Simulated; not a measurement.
# The cluster PbS2: single points with varied inputs

Aim: run the cluster PbS2 under a spread of inputs, and see what each costs and gives.

Computed with an electronic-structure code, Gaussian basis. Level: the settings change from run to run.

### 1 The molecule

The structure was relaxed beforehand with PBE-D4 in a triple-zeta def2 set. Pb takes a core potential in def2 sets; no spin-orbit term is included.

3 atoms, charge 0, spin multiplicity 1.

Atoms are counted from 1 here; the program's logs count them from 0.

Bond lengths: Pb1–S2 2.514 Å, Pb1–S3 2.513 Å, S2–S3 2.175 Å. Angles: S2–Pb1–S3 51.3°, Pb1–S2–S3 64.4°, Pb1–S3–S2 64.4°.

### 2 LC-wPBE/def2-mTZVP

Options: multiplicity 3, high accuracy.

The input, in.yaml:

```yaml
crystal:
  periodic: [false, false, false]
  atoms:
    - {symbol: Pb, position_ang: [0.734601, -1.040093, -0.812793]}
    - {symbol: S, position_ang: [-1.314627, 0.051716, 0.149865]}
    - {symbol: S, position_ang: [0.580026, 0.988377, 0.662928]}
basis:
  gaussian: {orbitals: def2-mTZVP}
magnetization: {spin_polarized: true, initial_magnetization: 2}
hamiltonian: {xc: {name: LC-wPBE}}
accuracy: high
scf: {omitted_lower_state_checks: [starts]}
output: {forces: true}
```

Run with:

```bash
dft run in.yaml --threads 4 --pin off --events-out ev --progress --plain --max-ram 3916MiB
```

Output:

```text
Functional definition: LC-wPBE
  name "LC-wPBE"
  cite "Vydrov & Scuseria, J. Chem. Phys. 125, 234109 (2006) doi:10.1063/1.2409292"
  cite "Heyd & Scuseria, J. Chem. Phys. 120, 7274 (2004) doi:10.1063/1.1668634"
  cite "Ernzerhof & Perdew, J. Chem. Phys. 109, 3313 (1998) doi:10.1063/1.476928"
  cite "Perdew, Burke & Ernzerhof, Phys. Rev. Lett. 77, 3865 (1996) doi:10.1103/PhysRevLett.77.3865"
  parent pbe
  parameter omega = 0.4/bohr
  exchange = pbe_x_sr(omega) + exact_x_lr(omega)
  correlation = pbe_c
these checks for a lower state are left out or cut short: starts
1523 factors; integrals over basis functions are off by at most 3.7e-9 eV
487 factors; integrals over basis functions are off by at most 2.5e-9 eV
mean field evaluation 1: about -26909.9234 eV, gradient 1.5e1 eV
mean field evaluation 2: about -26910.5017 eV, gradient 1.6e1 eV
mean field evaluation 4: about -26912.0072 eV, gradient 5.6e-1 eV
mean field evaluation 8: about -26912.0208 eV, gradient 9.9e-2 eV
mean field evaluation 16: about -26912.0224 eV, gradient 5.0e-3 eV
mean field evaluation 32: about -26912.0224 eV, gradient 1.9e-6 eV
mean field -26913.17135630 eV, -989.0408049414 hartree, gradient 1.0e-8 eV, S^2 2.010975; 1 other end points of the search recorded, 0 dependent functions left out
the calculation of the forces begins
reference -26913.17135630 eV, -989.0408049414 hartree; 28, 26 occupied and 52, 54 virtual orbitals, 1523 factors
Total energy: -26913.17135630 eV, -989.0408049414 hartree
Atom 0 at     0.734601    -1.040093    -0.812793 Å, force     1.387673    -1.967393    -1.537283 eV/Å
Atom 1 at    -1.314627     0.051716     0.149865 Å, force     1.701865     2.166525     1.416278 eV/Å
Atom 2 at     0.580026     0.988377     0.662928 Å, force    -3.089537    -0.199132     0.121005 eV/Å
Dipole moment:     0.144642    -0.204776    -0.160026 e Å
Checks for a lower state left out: starts
```

Wall time 16 s (4 threads of AMD EPYC 7R43, shared host).

Largest force 3.098 eV/Å, dipole 1.43 D, ⟨S²⟩ 2.011.

### 3 B3LYP/def2-SVPD


The input, in.yaml:

```yaml
crystal:
  periodic: [false, false, false]
  atoms:
    - {symbol: Pb, position_ang: [0.719683, -1.029170, -0.791159]}
    - {symbol: S, position_ang: [-1.381250, 0.045454, 0.166985]}
    - {symbol: S, position_ang: [0.525607, 0.983609, 0.581407]}
basis:
  gaussian: {orbitals: def2-SVPD, final_grid: {core_spheres: 8, valence_spheres: 7, degree: 23}}
magnetization: {spin_polarized: true, initial_magnetization: 0}
hamiltonian: {xc: {name: B3LYP}, dispersion: d3bjatm}
scf: {lower_state_search: full}
output: {forces: true}
```

Same command.

Output (excerpt; [...] marks lines left out):

```text
Functional definition: B3LYP
  name "B3LYP"
  cite "Stephens, Devlin, Chabalowski & Frisch, J. Phys. Chem. 98, 11623 (1994) doi:10.1021/j100096a001"
  cite "Becke, Phys. Rev. A 38, 3098 (1988) doi:10.1103/PhysRevA.38.3098"
  cite "Lee, Yang & Parr, Phys. Rev. B 37, 785 (1988) doi:10.1103/PhysRevB.37.785"
  cite "Vosko, Wilk & Nusair, Can. J. Phys. 58, 1200 (1980) doi:10.1139/p80-159"
[...]
911 factors; integrals over basis functions are off by at most 6.7e-4 eV
[...]
mean field -26916.39606391 eV, -989.1593107600 hartree, gradient 1.5e-5 eV, S^2 0.000000; 2 other end points of the search recorded, 0 dependent functions left out
[...]
reference -26916.39626005 eV, -989.1593179682 hartree; 27, 27 occupied and 59, 59 virtual orbitals, 911 factors
Total energy: -26916.63612772 eV, -989.1681329423 hartree
Atom 0 at     0.719683    -1.029170    -0.791159 Å, force     0.285835    -1.100084    -0.770456 eV/Å
Atom 1 at    -1.381250     0.045454     0.166985 Å, force    -0.663867    -0.136868    -0.016950 eV/Å
Atom 2 at     0.525607     0.983609     0.581407 Å, force     0.378032     1.236952     0.787406 eV/Å
Dipole moment:     0.551293    -0.671445    -0.512767 e Å
```

It took 2.6 s on 4 threads of AMD EPYC 7R43, shared host.

Largest force 1.514 eV/Å, dipole 4.85 D, ⟨S²⟩ 0.000.

### 4 PBE0/def2-TZVP

This run has density fitting with def2-universal-jkfit, D3(BJ) with three-body dispersion.

The input, in.yaml:

```yaml
crystal:
  periodic: [false, false, false]
  atoms:
    - {symbol: Pb, position_ang: [0.734601, -1.040093, -0.812793]}
    - {symbol: S, position_ang: [-1.314627, 0.051716, 0.149865]}
    - {symbol: S, position_ang: [0.580026, 0.988377, 0.662928]}
basis:
  gaussian: {orbitals: def2-TZVP, fitting: {mean_field: def2-universal-jkfit}}
hamiltonian: {xc: {name: PBE0}, dispersion: d3bjatm}
scf: {omitted_lower_state_checks: [starts]}
output: {forces: true}
```

Same command.

Output (excerpt; [...] marks lines left out):

```text
Functional definition: PBE0
  name "PBE0"
  cite "Adamo & Barone, J. Chem. Phys. 110, 6158 (1999) doi:10.1063/1.478522"
  cite "Perdew, Burke & Ernzerhof, Phys. Rev. Lett. 77, 3865 (1996) doi:10.1103/PhysRevLett.77.3865"
  parent pbe
[...]
507 factors; integrals over basis functions are off by at most 2.7e-1 eV
[...]
mean field -26913.75086023 eV, -989.0621013178 hartree, gradient 1.1e-5 eV, S^2 0.000000; 0 other end points of the search recorded, 0 dependent functions left out
[...]
reference -26913.75088621 eV, -989.0621022726 hartree; 27, 27 occupied and 97, 97 virtual orbitals, 507 factors
Total energy: -26913.85616965 eV, -989.0659713677 hartree
Atom 0 at     0.734601    -1.040093    -0.812793 Å, force    -0.253556     0.357174     0.279228 eV/Å
Atom 1 at    -1.314627     0.051716     0.149865 Å, force     0.573007     0.040954    -0.019543 eV/Å
Atom 2 at     0.580026     0.988377     0.662928 Å, force    -0.319451    -0.398128    -0.259685 eV/Å
Dipole moment:     0.502369    -0.711044    -0.555668 e Å
Checks for a lower state left out: starts
```

Wall time 1.2 s (4 threads of AMD EPYC 7R43, shared host).

Largest force 0.575 eV/Å, dipole 4.96 D.

### 5 PBEsol/def2-mTZVP

This run has charge +1, multiplicity 2, restricted open-shell orbitals, D4 dispersion, the search for lower states set to full.

The input, in.yaml:

```yaml
crystal:
  periodic: [false, false, false]
  atoms:
    - {symbol: Pb, position_ang: [0.734601, -1.040093, -0.812793]}
    - {symbol: S, position_ang: [-1.314627, 0.051716, 0.149865]}
    - {symbol: S, position_ang: [0.580026, 0.988377, 0.662928]}
basis:
  gaussian: {orbitals: def2-mTZVP}
total_charge: 1
magnetization: {spin_polarized: false, initial_magnetization: 1}
hamiltonian: {xc: {name: PBEsol}, dispersion: d4}
scf: {lower_state_search: full}
output: {forces: true}
```

Same command.

Output (excerpt; [...] marks lines left out):

```text
Functional definition: PBEsol
  name "PBEsol"
  cite "Perdew et al., Phys. Rev. Lett. 100, 136406 (2008) doi:10.1103/PhysRevLett.100.136406"
  cite "Perdew, Burke & Ernzerhof, Phys. Rev. Lett. 77, 3865 (1996) doi:10.1103/PhysRevLett.77.3865"
  parent pbesol
[...]
806 factors; their error is unknown
[...]
mean field -26865.08985133 eV, -987.2738422245 hartree, gradient 4.8e-5 eV, S^2 0.750000; 7 other end points of the search recorded, 0 dependent functions left out
[...]
reference -26865.08988651 eV, -987.2738435172 hartree; 27, 26 occupied and 53, 54 virtual orbitals, 806 factors
Total energy: -26865.12575823 eV, -987.2751617786 hartree
Atom 0 at     0.734601    -1.040093    -0.812793 Å, force     0.910879    -1.292218    -1.009666 eV/Å
Atom 1 at    -1.314627     0.051716     0.149865 Å, force     0.764263     1.247617     0.834057 eV/Å
Atom 2 at     0.580026     0.988377     0.662928 Å, force    -1.675142     0.044601     0.175608 eV/Å
Dipole moment:     0.069729    -0.098710    -0.077139 e Å
```

It took 3.6 s on 4 threads of AMD EPYC 7R43, shared host.

Largest force 1.876 eV/Å.

### 6 All runs side by side

```
             level  charge  multiplicity  geometry  functions  energy (eV)   time
LC-wPBE/def2-mTZVP       0             3   relaxed         80   -26913.171   16 s
   B3LYP/def2-SVPD       0             1    shaken         86   -26916.636  2.6 s
    PBE0/def2-TZVP       0             1   relaxed        124   -26913.856  1.2 s
 PBEsol/def2-mTZVP       1             2   relaxed         80   -26865.126  3.6 s
```

### 7 What came out

```
quantity                     value
    runs                         4
quickest     PBE0/def2-TZVP, 1.2 s
 slowest  LC-wPBE/def2-mTZVP, 16 s
```

**Reading.** The runs differ in state or geometry as well as level, so their energies can't be set against each other. Run time spans a factor of 13, from PBE0/def2-TZVP to LC-wPBE/def2-mTZVP. The jobs differ in tasks and options as well as level. At the PBE-D4/def2-TZVP geometry and in the same state, runs without warnings or point charges leave forces up to 0.57 eV/Å (PBE0/def2-TZVP), against 1.5 eV/Å where the atoms were moved.
